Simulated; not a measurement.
# CH4 (singlet): one geometry, many settings at distance C1–H3 = 2.356 Å

Aim: run CH4 (singlet) at one geometry under a spread of methods and options, and see what each costs and gives.

Method: the settings change from run to run; program: unnamed code, Gaussian basis.

18 further runs of the same task are left out: 13 that didn't finish, 5 set aside as unsound or not needed.

### Step 1. What is computed

The geometry derives from a PBE0/def2-TZVP stationary point (not a proven minimum). One bond is set to the value named and the two fragments are kept rigid.

5 atoms, charge 0, spin multiplicity 1.

Atoms are counted from 1 here; the program's logs count them from 0.

Bond lengths: C1–H2 1.090 Å, C1–H4 1.090 Å, C1–H5 1.090 Å. Angles: H2–C1–H4 109.5°, H2–C1–H5 109.5°, H4–C1–H5 109.5°.

As a file:

```
atom    x (Å)    y (Å)    z (Å)
  C1   0.0461   0.0458  -0.0459
  H2   0.6742   0.6758   0.5833
  H3  -1.3195  -1.3094   1.3140
  H4  -0.5805   0.6739  -0.6784
  H5   0.6763  -0.5857  -0.6716
```

### Step 2. CCSD on UHF/def2-mTZVP

The input, in.yaml:

```yaml
crystal:
  periodic: [false, false, false]
  atoms:
    - {symbol: C, position_ang: [0.046119, 0.045765, -0.045927]}
    - {symbol: H, position_ang: [0.674156, 0.675776, 0.583294]}
    - {symbol: H, position_ang: [-1.319502, -1.309372, 1.314006]}
    - {symbol: H, position_ang: [-0.580475, 0.673930, -0.678425]}
    - {symbol: H, position_ang: [0.676258, -0.585679, -0.671602]}
basis:
  gaussian: {orbitals: def2-mTZVP}
magnetization: {spin_polarized: true, initial_magnetization: 0}
correlation: {method: ccsd, electrons: outside_noble_gas}
```

On the command line:

```sh
$ dft run in.yaml --threads 1 --pin off --events-out ev --progress --plain --max-ram 2393MiB
```

Log:

```text
Functional definition: HF
  name "HF"
  cite "Fock, Z. Phys. 61, 126 (1930) doi:10.1007/BF01340294"
  parent pbe
  exchange = exact_x
  correlation = 0
321 factors; integrals over basis functions are off by at most 1.2e-3 eV
mean field evaluation 1: about -1085.9935 eV, gradient 1.7e1 eV
mean field evaluation 2: about -1085.9933 eV, gradient 1.7e1 eV
mean field evaluation 4: about -1088.4660 eV, gradient 2.0e0 eV
mean field evaluation 8: about -1088.5235 eV, gradient 9.6e-5 eV
mean field evaluation 16: about -1088.5235 eV, gradient 9.0e-6 eV
mean field evaluation 32: about -1090.2234 eV, gradient 4.9e-1 eV
mean field evaluation 64: about -1090.2286 eV, gradient 1.8e-5 eV
mean field evaluation 96: about -1087.7838 eV, gradient 1.0e1 eV
mean field evaluation 128: about -1085.3966 eV, gradient 1.0e-1 eV
mean field -1090.22862952 eV, -40.0651631513 hartree, gradient 2.8e-6 eV, S^2 0.878947; 6 other end points of the search recorded, 0 dependent functions left out
determinant -1090.22862952 eV, -40.0651631513 hartree, with singles and doubles -1094.08429464 eV, -40.2068562310 hartree
determinant -1088.52350288 eV, -40.0025009031 hartree, with singles and doubles -1094.19385118 eV, -40.2108823596 hartree
1 core orbitals not correlated: weight in the atoms' cores, before any rotation towards them, 1.000 or more for the frozen orbitals, at most 0.000 for the correlated occupied ones
reference -1090.22862952 eV, -40.0651631513 hartree; 4, 4 occupied and 26, 26 virtual orbitals, 321 factors
second order -3.19090524 eV of doubles, -0.00000000 eV of singles
cycle   1  -3.85551710 eV  change   -9.2e-2 eV  update   1.9e-2
cycle   2  -3.87029264 eV  change   -1.5e-2 eV  update   9.6e-3
cycle   3  -3.87885528 eV  change   -8.6e-3 eV  update   7.3e-3
cycle   4  -3.89194306 eV  change   -1.3e-2 eV  update   6.6e-3
cycle   5  -3.92200132 eV  change   -3.0e-2 eV  update   5.5e-3
cycle   6  -3.95297670 eV  change   -3.1e-2 eV  update   3.2e-3
cycle   7  -3.95595871 eV  change   -3.0e-3 eV  update   8.0e-4
cycle   8  -3.95669701 eV  change   -7.4e-4 eV  update   2.5e-4
cycle   9  -3.95686780 eV  change   -1.7e-4 eV  update   9.3e-5
cycle  10  -3.95679324 eV  change    7.5e-5 eV  update   3.8e-5
cycle  11  -3.95681011 eV  change   -1.7e-5 eV  update   1.3e-5
cycle  12  -3.95682037 eV  change   -1.0e-5 eV  update   4.6e-6
cycle  13  -3.95681733 eV  change    3.0e-6 eV  update   1.5e-6
Total energy: -1094.18544685 eV, -40.2105735061 hartree
```

Run time: 0.81 s. Hardware: 1 thread of Arm Neoverse V1, shared host.

From the report: ⟨S²⟩ of the determinant 0.879 (pure singlet: 0.00); correlation -3.9568 eV; T1 0.059; largest double amplitude 0.28. The determinant is far from a pure spin state, so its energy mixes those of several spin states (harmless only where they are near-degenerate, as at dissociation).

### Step 3. MRCISD+Q(relaxed)(6,5)/6-31G

Changes to in.yaml since step 2:

```diff
@@ -9,4 +9,3 @@
 basis:
-  gaussian: {orbitals: def2-mTZVP}
-magnetization: {spin_polarized: true, initial_magnetization: 0}
-correlation: {method: ccsd, electrons: outside_noble_gas}
+  gaussian: {orbitals: 6-31G}
+correlation: {method: fic_mrcisd_q_relaxed, electrons: all, active_space: {window: {electrons: 6, orbitals: 5}, states: [{multiplicity: 1, weights: [1, 0.5, 1]}, {multiplicity: 3, weights: [1]}]}}
```

Launched as before.

Log:

```text
Functional definition: HF
  name "HF"
  cite "Fock, Z. Phys. 61, 126 (1930) doi:10.1007/BF01340294"
  parent pbe
  exchange = exact_x
  correlation = 0
400 factors; integrals over basis functions are off by at most 3.5e-8 eV
mean field evaluation 1: about -1086.4012 eV, gradient 1.7e1 eV
mean field evaluation 2: about -1086.3985 eV, gradient 1.7e1 eV
mean field evaluation 4: about -1087.6509 eV, gradient 1.9e0 eV
mean field evaluation 8: about -1087.6744 eV, gradient 9.5e-6 eV
mean field -1087.67443701 eV, -39.9712983079 hartree, gradient 1.2e-6 eV, S^2 0.000000; 0 other end points of the search recorded, 0 dependent functions left out; unrestricted orbitals would lower it
reference -1087.67443701 eV, -39.9712983079 hartree; 5, 5 occupied and 12, 12 virtual orbitals, 400 factors
state -1090.24476719 eV, -40.0657561997 hartree
state -1082.26443062 eV, -39.7724842400 hartree
state -1082.15916646 eV, -39.7686158534 hartree
contracted CI cycle   1: correlation 0.00000000 eV, 0.0000000000 hartree, residual 1.26e1 eV
contracted CI cycle   2: correlation -2.16490016 eV, -0.0795586133 hartree, residual 2.90e0 eV
contracted CI cycle   3: correlation -2.28343716 eV, -0.0839147680 hartree, residual 1.08e0 eV
contracted CI cycle   4: correlation -2.30221389 eV, -0.0846047999 hartree, residual 4.90e-1 eV
contracted CI cycle   5: correlation -2.30622861 eV, -0.0847523384 hartree, residual 1.67e-1 eV
contracted CI cycle   6: correlation -2.30665926 eV, -0.0847681641 hartree, residual 5.35e-2 eV
contracted CI cycle   7: correlation -2.30670435 eV, -0.0847698214 hartree, residual 1.76e-2 eV
contracted CI cycle   8: correlation -2.30670910 eV, -0.0847699957 hartree, residual 5.84e-3 eV
contracted CI cycle   9: correlation -2.30670961 eV, -0.0847700147 hartree, residual 2.12e-3 eV
contracted CI cycle  10: correlation -2.30670968 eV, -0.0847700173 hartree, residual 7.07e-4 eV
state -1090.24476719 eV, -40.0657561997 hartree; corrected -1092.64703230 eV, -40.1540378142 hartree
contracted CI cycle   1: correlation 0.00000000 eV, 0.0000000000 hartree, residual 1.26e1 eV
contracted CI cycle   2: correlation -2.40917660 eV, -0.0885356070 hartree, residual 2.90e0 eV
contracted CI cycle   3: correlation -2.54255754 eV, -0.0934372661 hartree, residual 9.61e-1 eV
contracted CI cycle   4: correlation -2.56017782 eV, -0.0940847996 hartree, residual 3.45e-1 eV
contracted CI cycle   5: correlation -2.56254995 eV, -0.0941719737 hartree, residual 1.52e-1 eV
contracted CI cycle   6: correlation -2.56302659 eV, -0.0941894899 hartree, residual 6.65e-2 eV
contracted CI cycle   7: correlation -2.56313881 eV, -0.0941936139 hartree, residual 3.22e-2 eV
contracted CI cycle   8: correlation -2.56316297 eV, -0.0941945016 hartree, residual 1.48e-2 eV
contracted CI cycle   9: correlation -2.56316731 eV, -0.0941946613 hartree, residual 5.36e-3 eV
contracted CI cycle  10: correlation -2.56316780 eV, -0.0941946792 hartree, residual 2.02e-3 eV
contracted CI cycle  11: correlation -2.56316787 eV, -0.0941946819 hartree, residual 7.35e-4 eV
state -1082.26443062 eV, -39.7724842400 hartree; corrected -1084.97693390 eV, -39.8721668969 hartree
contracted CI cycle   1: correlation 0.00000000 eV, 0.0000000000 hartree, residual 1.30e1 eV
contracted CI cycle   2: correlation -2.47775532 eV, -0.0910558284 hartree, residual 2.84e0 eV
contracted CI cycle   3: correlation -2.67713075 eV, -0.0983827404 hartree, residual 6.28e0 eV
contracted CI cycle   4: correlation -2.46667902 eV, -0.0906487820 hartree, residual 3.08e0 eV
contracted CI cycle   5: correlation -2.62576138 eV, -0.0964949509 hartree, residual 1.07e0 eV
contracted CI cycle   6: correlation -2.65379098 eV, -0.0975250195 hartree, residual 8.18e-1 eV
contracted CI cycle   7: correlation -2.62291177 eV, -0.0963902295 hartree, residual 1.55e0 eV
contracted CI cycle   8: correlation -2.64989895 eV, -0.0973819904 hartree, residual 4.51e-1 eV
contracted CI cycle   9: correlation -2.65502429 eV, -0.0975703429 hartree, residual 5.84e-1 eV
contracted CI cycle  10: correlation -2.64656642 eV, -0.0972595220 hartree, residual 8.24e-1 eV
contracted CI cycle  11: correlation -2.65512468 eV, -0.0975740322 hartree, residual 2.09e-1 eV
contracted CI cycle  12: correlation -2.65610128 eV, -0.0976099218 hartree, residual 1.28e-1 eV
contracted CI cycle  13: correlation -2.66297039 eV, -0.0978623569 hartree, residual 3.22e0 eV
contracted CI cycle  14: correlation -2.65614885 eV, -0.0976116697 hartree, residual 1.10e-1 eV
contracted CI cycle  15: correlation -2.65644697 eV, -0.0976226255 hartree, residual 6.84e-2 eV
contracted CI cycle  16: correlation -2.65649796 eV, -0.0976244992 hartree, residual 5.51e-2 eV
contracted CI cycle  17: correlation -2.65644346 eV, -0.0976224966 hartree, residual 6.77e-2 eV
contracted CI cycle  18: correlation -2.65653712 eV, -0.0976259383 hartree, residual 2.65e-2 eV
contracted CI cycle  19: correlation -2.65654411 eV, -0.0976261955 hartree, residual 2.94e-2 eV
contracted CI cycle  20: correlation -2.65653043 eV, -0.0976256926 hartree, residual 3.89e-2 eV
contracted CI cycle  21: correlation -2.65655444 eV, -0.0976265750 hartree, residual 1.52e-2 eV
contracted CI cycle  22: correlation -2.65655745 eV, -0.0976266856 hartree, residual 1.13e-2 eV
contracted CI cycle  23: correlation -2.65656312 eV, -0.0976268938 hartree, residual 2.55e-2 eV
contracted CI cycle  24: correlation -2.65655938 eV, -0.0976267564 hartree, residual 8.61e-3 eV
contracted CI cycle  25: correlation -2.65656145 eV, -0.0976268326 hartree, residual 7.24e-3 eV
contracted CI cycle  26: correlation -2.65656207 eV, -0.0976268554 hartree, residual 5.91e-3 eV
contracted CI cycle  27: correlation -2.65656165 eV, -0.0976268400 hartree, residual 7.34e-3 eV
contracted CI cycle  28: correlation -2.65656262 eV, -0.0976268755 hartree, residual 3.25e-3 eV
contracted CI cycle  29: correlation -2.65656272 eV, -0.0976268792 hartree, residual 3.23e-3 eV
contracted CI cycle  30: correlation -2.65656131 eV, -0.0976268276 hartree, residual 2.46e-2 eV
contracted CI cycle  31: correlation -2.65656290 eV, -0.0976268859 hartree, residual 1.77e-3 eV
contracted CI cycle  32: correlation -2.65656293 eV, -0.0976268869 hartree, residual 1.50e-3 eV
contracted CI cycle  33: correlation -2.65656300 eV, -0.0976268894 hartree, residual 1.56e-3 eV
contracted CI cycle  34: correlation -2.65656297 eV, -0.0976268886 hartree, residual 1.01e-3 eV
state -1082.15916646 eV, -39.7686158534 hartree; corrected -1084.97546630 eV, -39.8721129637 hartree
state -1089.26230559 eV, -40.0296514019 hartree
contracted CI cycle   1: correlation 0.00000000 eV, 0.0000000000 hartree, residual 1.25e1 eV
contracted CI cycle   2: correlation -2.14532041 eV, -0.0788390708 hartree, residual 2.85e0 eV
contracted CI cycle   3: correlation -2.26228295 eV, -0.0831373650 hartree, residual 8.50e-1 eV
contracted CI cycle   4: correlation -2.27497684 eV, -0.0836038568 hartree, residual 2.90e-1 eV
contracted CI cycle   5: correlation -2.27624941 eV, -0.0836506228 hartree, residual 9.22e-2 eV
contracted CI cycle   6: correlation -2.27639130 eV, -0.0836558373 hartree, residual 2.86e-2 eV
contracted CI cycle   7: correlation -2.27640401 eV, -0.0836563044 hartree, residual 8.64e-3 eV
contracted CI cycle   8: correlation -2.27640522 eV, -0.0836563489 hartree, residual 3.37e-3 eV
contracted CI cycle   9: correlation -2.27640542 eV, -0.0836563563 hartree, residual 1.16e-3 eV
state -1089.26230559 eV, -40.0296514019 hartree; corrected -1091.63350005 eV, -40.1167911912 hartree
Total energy: -1089.06984731 eV, -40.0225786907 hartree
```

Wall time 1.3 s (1 thread of Arm Neoverse V1, shared host).

From the report: 52 determinants; active occupations (of the averaged states) 1.86, 1.70, 1.53, 0.90, 0.02.

### Step 4. MP2 on UHF/6-31G

Changes to in.yaml since step 3:

```diff
@@ -10,2 +10,4 @@
   gaussian: {orbitals: 6-31G}
-correlation: {method: fic_mrcisd_q_relaxed, electrons: all, active_space: {window: {electrons: 6, orbitals: 5}, states: [{multiplicity: 1, weights: [1, 0.5, 1]}, {multiplicity: 3, weights: [1]}]}}
+magnetization: {spin_polarized: true, initial_magnetization: 0}
+hamiltonian: {pseudopotentials: {relativity: scalar}}
+correlation: {method: mp2, electrons: valence}
```

Launched as before.

Log:

```text
Functional definition: HF
  name "HF"
  cite "Fock, Z. Phys. 61, 126 (1930) doi:10.1007/BF01340294"
  parent pbe
  exchange = exact_x
  correlation = 0
255 factors; integrals over basis functions are off by at most 2.5e-4 eV
mean field evaluation 1: about -1086.7844 eV, gradient 1.2e1 eV
mean field evaluation 2: about -1086.7817 eV, gradient 1.2e1 eV
mean field evaluation 4: about -1088.0344 eV, gradient 1.3e0 eV
mean field evaluation 8: about -1088.0580 eV, gradient 1.0e-5 eV
mean field evaluation 16: about -1088.0580 eV, gradient 8.3e-6 eV
mean field evaluation 32: about -1089.8971 eV, gradient 2.4e-5 eV
mean field -1089.89705142 eV, -40.0529778810 hartree, gradient 5.5e-6 eV, S^2 0.883591; 4 other end points of the search recorded, 0 dependent functions left out
1 core orbitals not correlated: weight in the atoms' cores, before any rotation towards them, 1.000 or more for the frozen orbitals, at most 0.000 for the correlated occupied ones
reference -1089.89705142 eV, -40.0529778810 hartree; 4, 4 occupied and 12, 12 virtual orbitals, 255 factors
second order -2.13081949 eV of doubles, -0.00000000 eV of singles
Total energy: -1092.02787091 eV, -40.1312840529 hartree
Relativity: scalar
```

Run time: 0.15 s. Hardware: 1 thread of Arm Neoverse V1, shared host.

From the report: ⟨S²⟩ of the determinant 0.884 (pure singlet: 0.00). The determinant is far from a pure spin state, so its energy mixes those of several spin states (harmless only where they are near-degenerate, as at dissociation).

### Step 5. NEVPT4(SD)(2,5)/6-31G

Changes to in.yaml since step 4:

```diff
@@ -9,5 +9,3 @@
 basis:
-  gaussian: {orbitals: 6-31G}
-magnetization: {spin_polarized: true, initial_magnetization: 0}
-hamiltonian: {pseudopotentials: {relativity: scalar}}
-correlation: {method: mp2, electrons: valence}
+  gaussian: {orbitals: 6-31G, fitting: {mean_field: def2-universal-jkfit}}
+correlation: {method: fic_nevpt4_sd, electrons: all, active_space: {window: {electrons: 2, orbitals: 5}, states: [{multiplicity: 1, weights: [1, 0.5, 1, 0.5]}]}}
```

Launched as before.

Log:

```text
Functional definition: HF
  name "HF"
  cite "Fock, Z. Phys. 61, 126 (1930) doi:10.1007/BF01340294"
  parent pbe
  exchange = exact_x
  correlation = 0
147 factors; integrals over basis functions are off by at most 1.6e-1 eV
mean field evaluation 1: about -1086.3996 eV, gradient 1.7e1 eV
mean field evaluation 2: about -1087.2605 eV, gradient 1.2e1 eV
mean field evaluation 4: about -1087.6751 eV, gradient 2.8e-1 eV
mean field evaluation 8: about -1087.6756 eV, gradient 9.8e-7 eV
mean field -1087.67563802 eV, -39.9713424441 hartree, gradient 9.8e-7 eV, S^2 0.000000; 0 other end points of the search recorded, 0 dependent functions left out; unrestricted orbitals would lower it
reference -1087.67563802 eV, -39.9713424441 hartree; 5, 5 occupied and 12, 12 virtual orbitals, 147 factors
state -1089.63612518 eV, -40.0433890186 hartree
state -1081.84277042 eV, -39.7569885136 hartree
state -1079.60571155 eV, -39.6747781163 hartree
state -1078.79579076 eV, -39.6450140764 hartree
state -1089.63612518 eV, -40.0433890186 hartree; corrected -1092.55411993 eV, -40.1506233475 hartree
state -1081.84277042 eV, -39.7569885136 hartree; corrected -1084.67127638 eV, -39.8609341903 hartree
state -1079.60571155 eV, -39.6747781163 hartree; corrected -1082.55741713 eV, -39.7832512957 hartree
state -1078.79579076 eV, -39.6450140764 hartree; corrected -1081.53421336 eV, -39.7456492508 hartree
Total energy: -1086.07142731 eV, -39.9123887879 hartree
```

Wall time 0.51 s (1 thread of Arm Neoverse V1, shared host).

From the report: 25 determinants; active occupations (of the averaged states) 1.23, 0.33, 0.26, 0.17, 0.01.

### Step 6. CCSDT(Q)/B on RHF/cc-pVDZ

Changes to in.yaml since step 5:

```diff
@@ -9,3 +9,4 @@
 basis:
-  gaussian: {orbitals: 6-31G, fitting: {mean_field: def2-universal-jkfit}}
-correlation: {method: fic_nevpt4_sd, electrons: all, active_space: {window: {electrons: 2, orbitals: 5}, states: [{multiplicity: 1, weights: [1, 0.5, 1, 0.5]}]}}
+  gaussian: {orbitals: cc-pVDZ}
+magnetization: {spin_polarized: false}
+correlation: {method: ccsdt_q_b, electrons: all}
```

The command is unchanged.

Log:

```text
Functional definition: HF
  name "HF"
  cite "Fock, Z. Phys. 61, 126 (1930) doi:10.1007/BF01340294"
  parent pbe
  exchange = exact_x
  correlation = 0
621 factors; integrals over basis functions are off by at most 1.4e-7 eV
mean field evaluation 1: about -1086.4061 eV, gradient 2.0e1 eV
mean field evaluation 2: about -1086.4051 eV, gradient 2.0e1 eV
mean field evaluation 4: about -1088.2833 eV, gradient 2.5e0 eV
mean field evaluation 8: about -1088.3263 eV, gradient 6.0e-5 eV
mean field evaluation 16: about -1088.3281 eV, gradient 1.0e-1 eV
mean field -1088.32630673 eV, -39.9952540783 hartree, gradient 9.9e-7 eV, S^2 0.000000; 0 other end points of the search recorded, 0 dependent functions left out; unrestricted orbitals would lower it
unrestricted determinant -1090.06056667 eV, -40.0589869555 hartree, S^2 0.8779
reference -1088.32630673 eV, -39.9952540783 hartree; 5, 5 occupied and 29, 29 virtual orbitals, 621 factors
second order -4.93317010 eV of doubles, -0.00000000 eV of singles
cycle   1  -5.42767466 eV  change   -7.2e-1 eV  update   1.2e-1
cycle   2  -6.00469337 eV  change   -5.8e-1 eV  update   7.7e-2
cycle   3  -6.56667601 eV  change   -5.6e-1 eV  update   5.0e-2
cycle   4  -6.45177787 eV  change    1.1e-1 eV  update   9.9e-3
cycle   5  -6.49111857 eV  change   -3.9e-2 eV  update   5.0e-3
cycle   6  -6.49426461 eV  change   -3.1e-3 eV  update   1.1e-3
cycle   7  -6.49275498 eV  change    1.5e-3 eV  update   2.9e-4
cycle   8  -6.49331482 eV  change   -5.6e-4 eV  update   1.1e-4
cycle   9  -6.49336628 eV  change   -5.1e-5 eV  update   3.2e-5
cycle  10  -6.49334666 eV  change    2.0e-5 eV  update   1.0e-5
cycle  11  -6.49335662 eV  change   -1.0e-5 eV  update   2.9e-6
cycle  12  -6.49335458 eV  change    2.0e-6 eV  update   1.1e-6
cycle  13  -6.49335561 eV  change   -1.0e-6 eV  update   4.6e-7
perturbative correction -0.00990407 eV, -0.0003639677 hartree
WARN: these amplitudes may be one of several solutions (largest doubles amplitude 0.44, level shift 1.26 eV)
Total energy: -1094.82956640 eV, -40.2342444632 hartree
```

Run time: 3.9 s. Hardware: 1 thread of Arm Neoverse V1, shared host.

From the report: correlation -6.5033 eV; T1 0.034; largest double amplitude 0.44. The report flags that the cluster equations may have other roots.

### Step 7. The runs in one table

 † marks a result that the program doubts.

```
                                                level         correlated  functions  energy (eV)    time
                               CCSD on UHF/def2-mTZVP  outside noble gas         31   -1094.1854  0.81 s
MRCISD+Q(relaxed)(6,5)/6-31G (mean of several states)                all         17   -1089.0698   1.3 s
                    MP2 on UHF/6-31G (relativity set)            valence         17   -1092.0279  0.15 s
       NEVPT4(SD)(2,5)/6-31G (mean of several states)                all         17   -1086.0714  0.51 s
                          CCSDT(Q)/B on RHF/cc-pVDZ †                all         34   -1094.8296   3.9 s
```

### Step 8. What came out

| quantity | value |
| --- | --- |
| runs | 5 |
| quickest | MP2 on UHF/6-31G (relativity set), 0.15 s |
| slowest | CCSDT(Q)/B on RHF/cc-pVDZ †, 3.9 s |

In words: Total energies in different bases, with other cores or another treatment of relativity can't be set against each other. CCSDT(Q)/B on RHF/cc-pVDZ † took 26 times as long as MP2 on UHF/6-31G (relativity set); the jobs differ in more than the method.
